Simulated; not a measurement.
# BCl (triplet): from Hartree-Fock to the top rungs, cc-pVDZ

Aim: climb from Hartree-Fock through coupled cluster and multireference methods for BCl (triplet) at one geometry and basis, and see what each rung misses.

Computed with an electronic-structure code, Gaussian basis. Level: cc-pVDZ, core rule «outside noble gas», up to 6 orbitals frozen.

Plan: UHF; CCSD(T) on ROHF; CCSD(T) on UHF; BCCD(T) on ROHF; CISD; CCSDT(Q) on ROHF; CCSDT(Q) on UHF; CISDTQ; CCSDTQ on ROHF; CCSDTQ on UHF; CASSCF and MRCISD+Q, 10 electrons in 8 orbitals; CASSCF and NEVPT2, 10 electrons in 8 orbitals.

7 further runs of the same task are left out: 3 for a known fault of the program, 4 set aside as unsound or not needed.

### 1 The geometry

The geometry is a PBE0/def2-TZVP stationary point (not a proven minimum).

2 atoms, charge 0, spin multiplicity 3.

Atoms are counted from 1 here; the program's logs count them from 0.

Bond lengths: B1–Cl2 1.697 Å.

In the tables R marks a restricted open-shell determinant and U an unrestricted one; 'valence' is the active space of 10 electrons in 8 orbitals; energies count from the table's Hartree-Fock row.

### 2 UHF

Contents of in.yaml:

```yaml
crystal:
  periodic: [false, false, false]
  atoms:
    - {symbol: B, position_ang: [0.000000, 0.000000, 0.000000]}
    - {symbol: Cl, position_ang: [0.000000, 0.000000, 1.696600]}
basis:
  gaussian: {orbitals: cc-pVDZ}
magnetization: {spin_polarized: true, initial_magnetization: 2}
hamiltonian: {xc: hf}
output: {orbitals: {seedname: orbitals}}
```

Run with:

```sh
dft run in.yaml --threads 1 --pin off --events-out ev --progress --plain --max-ram 2816MiB --backend cpu
```

What it wrote:

```text
Functional definition: HF
  name "HF"
  cite "Fock, Z. Phys. 61, 126 (1930) doi:10.1007/BF01340294"
  parent pbe
  exchange = exact_x
  correlation = 0
329 factors; integrals over basis functions are off by at most 8.4e-4 eV
mean field evaluation 1: about -13170.8396 eV, gradient 8.8e0 eV
mean field evaluation 2: about -13170.8923 eV, gradient 8.9e0 eV
mean field evaluation 4: about -13172.4006 eV, gradient 2.1e0 eV
mean field evaluation 8: about -13172.5152 eV, gradient 1.7e-1 eV
mean field evaluation 16: about -13172.3291 eV, gradient 3.0e0 eV
mean field -13172.51586940 eV, -484.0810295486 hartree, gradient 3.9e-5 eV, S^2 2.006895; 0 other end points of the search recorded, 0 dependent functions left out
reference -13172.51586940 eV, -484.0810295486 hartree; 12, 10 occupied and 20, 22 virtual orbitals, 329 factors
Total energy: -13172.51586940 eV, -484.0810295486 hartree
```

Run time: 0.18 s. Hardware: 1 thread of AMD EPYC 7R13, shared host.

From the report: ⟨S²⟩ of the determinant 2.007 (pure triplet: 2.00).

### 3 CCSD(T) on ROHF

Contents of in.yaml:

```yaml
crystal:
  periodic: [false, false, false]
  atoms:
    - {symbol: B, position_ang: [0.000000, 0.000000, 0.000000]}
    - {symbol: Cl, position_ang: [0.000000, 0.000000, 1.696600]}
basis:
  gaussian: {orbitals: cc-pVDZ}
magnetization: {spin_polarized: false, initial_magnetization: 2}
correlation: {method: ccsd_t, electrons: outside_noble_gas}
output: {forces: true}
```

Same command.

What it wrote, shortened:

```text
Functional definition: HF
  name "HF"
  cite "Fock, Z. Phys. 61, 126 (1930) doi:10.1007/BF01340294"
  parent pbe
[...]
329 factors; integrals over basis functions are off by at most 8.4e-4 eV
[...]
mean field -13172.46411756 eV, -484.0791277033 hartree, gradient 2.7e-6 eV, S^2 2.000000; 2 other end points of the search recorded, 0 dependent functions left out
[...]
6 core orbitals not correlated: weight in the atoms' cores, before any rotation towards them, 1.000 or more for the frozen orbitals, at most 0.000 for the correlated occupied ones
reference -13172.46411756 eV, -484.0791277033 hartree; 6, 4 occupied and 20, 22 virtual orbitals, 329 factors
second order -4.61530767 eV of doubles, -0.03328298 eV of singles
cycle   1  -4.99307961 eV  change   -3.4e-1 eV  update   5.7e-2
[...]
cycle  12  -5.16499421 eV  change    9.5e-7 eV  update   1.2e-6
perturbative correction -0.13584274 eV, -0.0049921288 hartree
[...]
Total energy: -13177.76495451 eV, -484.2739298682 hartree
Atom 0 at     0.000000     0.000000     0.000000 Å, force    -0.000000    -0.000000    -1.081516 eV/Å
Atom 1 at     0.000000     0.000000     1.696600 Å, force     0.000000     0.000000     1.081516 eV/Å
Dipole moment:     0.000000     0.000000     0.023564 e Å
```

It took 0.95 s on 1 thread of AMD EPYC 7R13, shared host.

From the report: correlation -5.3008 eV; T1 0.023; largest double amplitude 0.04.

### 4 CCSD(T) on UHF

Edit in.yaml of step 3 so:

```diff
@@ -7,3 +7,3 @@
   gaussian: {orbitals: cc-pVDZ}
-magnetization: {spin_polarized: false, initial_magnetization: 2}
+magnetization: {spin_polarized: true, initial_magnetization: 2}
 correlation: {method: ccsd_t, electrons: outside_noble_gas}
```

Same command.

What it wrote, shortened:

```text
Functional definition: HF
  name "HF"
  cite "Fock, Z. Phys. 61, 126 (1930) doi:10.1007/BF01340294"
  parent pbe
[...]
329 factors; integrals over basis functions are off by at most 8.4e-4 eV
[...]
mean field -13172.51586940 eV, -484.0810295486 hartree, gradient 3.1e-6 eV, S^2 2.006895; 2 other end points of the search recorded, 0 dependent functions left out
6 core orbitals not correlated: weight in the atoms' cores, before any rotation towards them, 1.000 or more for the frozen orbitals, at most 0.000 for the correlated occupied ones
reference -13172.51586940 eV, -484.0810295486 hartree; 6, 4 occupied and 20, 22 virtual orbitals, 329 factors
second order -4.60625504 eV of doubles, -0.00000000 eV of singles
cycle   1  -4.94724660 eV  change   -3.4e-1 eV  update   5.5e-2
[...]
cycle  12  -5.11358330 eV  change    1.1e-6 eV  update   1.4e-6
perturbative correction -0.13559575 eV, -0.0049830520 hartree
[...]
Total energy: -13177.76504846 eV, -484.2739333209 hartree
Atom 0 at     0.000000     0.000000     0.000000 Å, force    -0.000000     0.000000    -1.081673 eV/Å
Atom 1 at     0.000000     0.000000     1.696600 Å, force    -0.000000    -0.000000     1.081673 eV/Å
Dipole moment:     0.000000    -0.000000     0.023404 e Å
```

Run time: 0.97 s. Hardware: 1 thread of AMD EPYC 7R13, shared host.

From the report: ⟨S²⟩ of the determinant 2.007 (pure triplet: 2.00); correlation -5.2492 eV; T1 0.018; largest double amplitude 0.04.

### 5 BCCD(T) on ROHF

Contents of in.yaml:

```yaml
crystal:
  periodic: [false, false, false]
  atoms:
    - {symbol: B, position_ang: [0.000000, 0.000000, 0.000000]}
    - {symbol: Cl, position_ang: [0.000000, 0.000000, 1.696600]}
basis:
  gaussian: {orbitals: cc-pVDZ}
magnetization: {spin_polarized: false, initial_magnetization: 2}
correlation: {method: bccd_t, electrons: outside_noble_gas}
```

Same command.

What it wrote, shortened:

```text
Functional definition: HF
  name "HF"
  cite "Fock, Z. Phys. 61, 126 (1930) doi:10.1007/BF01340294"
  parent pbe
[...]
329 factors; integrals over basis functions are off by at most 8.4e-4 eV
[...]
mean field -13172.46411756 eV, -484.0791277033 hartree, gradient 2.7e-6 eV, S^2 2.000000; 2 other end points of the search recorded, 0 dependent functions left out
[...]
6 core orbitals not correlated: weight in the atoms' cores, before any rotation towards them, 1.000 or more for the frozen orbitals, at most 0.000 for the correlated occupied ones
reference -13172.46411756 eV, -484.0791277033 hartree; 6, 4 occupied and 20, 22 virtual orbitals, 329 factors
second order -4.61530767 eV of doubles, -0.03328298 eV of singles
cycle   1  -5.01048682 eV  change   -3.6e-1 eV  update   5.7e-2
[...]
cycle  10  -5.15433878 eV  change   -4.3e-6 eV  update   1.1e-5
perturbative correction -0.14632593 eV, -0.0053773786 hartree
Total energy: -13177.76478227 eV, -484.2739235385 hartree
```

Wall time 0.82 s (1 thread of AMD EPYC 7R13, shared host).

From the report: correlation -5.3007 eV; largest double amplitude 0.04.

### 6 CISD

Edit in.yaml of step 5 so:

```diff
@@ -8,2 +8,2 @@
 magnetization: {spin_polarized: false, initial_magnetization: 2}
-correlation: {method: bccd_t, electrons: outside_noble_gas}
+correlation: {active_space: {ras: {orbitals: [4, 2, 20], electrons: 10, max_holes: 2, max_particles: 2}, fixed_orbitals: true}}
```

The command is unchanged.

What it wrote:

```text
Functional definition: HF
  name "HF"
  cite "Fock, Z. Phys. 61, 126 (1930) doi:10.1007/BF01340294"
  parent pbe
  exchange = exact_x
  correlation = 0
329 factors; integrals over basis functions are off by at most 8.4e-4 eV
mean field evaluation 1: about -13170.9448 eV, gradient 9.5e0 eV
mean field evaluation 2: about -13170.9926 eV, gradient 9.7e0 eV
mean field evaluation 4: about -13172.4164 eV, gradient 1.7e0 eV
mean field evaluation 8: about -13172.4640 eV, gradient 1.4e-1 eV
mean field evaluation 16: about -13171.3907 eV, gradient 9.0e0 eV
mean field -13172.46411756 eV, -484.0791277033 hartree, gradient 2.7e-6 eV, S^2 2.000000; 2 other end points of the search recorded, 0 dependent functions left out
reference -13172.46411756 eV, -484.0791277033 hartree; 12, 10 occupied and 20, 22 virtual orbitals, 329 factors
state -13177.36232994 eV, -484.2591336884 hartree
Total energy: -13177.36232994 eV, -484.2591336884 hartree
```

It took 0.88 s on 1 thread of AMD EPYC 7R13, shared host.

From the report: 14,880 determinants.

### 7 CCSDT(Q) on ROHF

Edit in.yaml of step 6 so:

```diff
@@ -8,2 +8,2 @@
 magnetization: {spin_polarized: false, initial_magnetization: 2}
-correlation: {active_space: {ras: {orbitals: [4, 2, 20], electrons: 10, max_holes: 2, max_particles: 2}, fixed_orbitals: true}}
+correlation: {method: ccsdt_q, electrons: outside_noble_gas}
```

The command is unchanged.

What it wrote, shortened:

```text
Functional definition: HF
  name "HF"
  cite "Fock, Z. Phys. 61, 126 (1930) doi:10.1007/BF01340294"
  parent pbe
[...]
585 factors; integrals over basis functions are off by at most 2.0e-7 eV
[...]
mean field -13172.46415169 eV, -484.0791289578 hartree, gradient 2.9e-6 eV, S^2 2.000000; 2 other end points of the search recorded, 0 dependent functions left out
6 core orbitals not correlated: weight in the atoms' cores, before any rotation towards them, 1.000 or more for the frozen orbitals, at most 0.000 for the correlated occupied ones
reference -13172.46415169 eV, -484.0791289578 hartree; 6, 4 occupied and 20, 22 virtual orbitals, 585 factors
second order -4.61532389 eV of doubles, -0.03328322 eV of singles
cycle   1  -4.99309376 eV  change   -3.4e-1 eV  update   6.5e-2
[...]
cycle  16  -5.31913798 eV  change   -4.6e-7 eV  update   5.6e-7
perturbative correction -0.00942355 eV, -0.0003463090 hartree
Total energy: -13177.79271322 eV, -484.2749499822 hartree
```

It took 5.5 s on 1 thread of AMD EPYC 7R13, shared host.

From the report: correlation -5.3286 eV; T1 0.023; largest double amplitude 0.05.

### 8 CCSDT(Q) on UHF

Edit in.yaml of step 7 so:

```diff
@@ -7,3 +7,3 @@
   gaussian: {orbitals: cc-pVDZ}
-magnetization: {spin_polarized: false, initial_magnetization: 2}
+magnetization: {spin_polarized: true, initial_magnetization: 2}
 correlation: {method: ccsdt_q, electrons: outside_noble_gas}
```

Same command.

What it wrote, shortened:

```text
Functional definition: HF
  name "HF"
  cite "Fock, Z. Phys. 61, 126 (1930) doi:10.1007/BF01340294"
  parent pbe
[...]
585 factors; integrals over basis functions are off by at most 2.0e-7 eV
[...]
mean field -13172.51590379 eV, -484.0810308123 hartree, gradient 1.9e-6 eV, S^2 2.006895; 2 other end points of the search recorded, 0 dependent functions left out
6 core orbitals not correlated: weight in the atoms' cores, before any rotation towards them, 1.000 or more for the frozen orbitals, at most 0.000 for the correlated occupied ones
reference -13172.51590379 eV, -484.0810308123 hartree; 6, 4 occupied and 20, 22 virtual orbitals, 585 factors
second order -4.60627091 eV of doubles, -0.00000000 eV of singles
cycle   1  -4.94726032 eV  change   -3.4e-1 eV  update   6.4e-2
[...]
cycle  15  -5.26756922 eV  change    9.3e-7 eV  update   1.1e-6
perturbative correction -0.01097621 eV, -0.0004033684 hartree
Total energy: -13177.79444923 eV, -484.2750137793 hartree
```

It took 4.5 s on 1 thread of AMD EPYC 7R13, shared host.

From the report: ⟨S²⟩ of the determinant 2.007 (pure triplet: 2.00); correlation -5.2785 eV; T1 0.019; largest double amplitude 0.05.

(Part 1 of 2 ends here.)
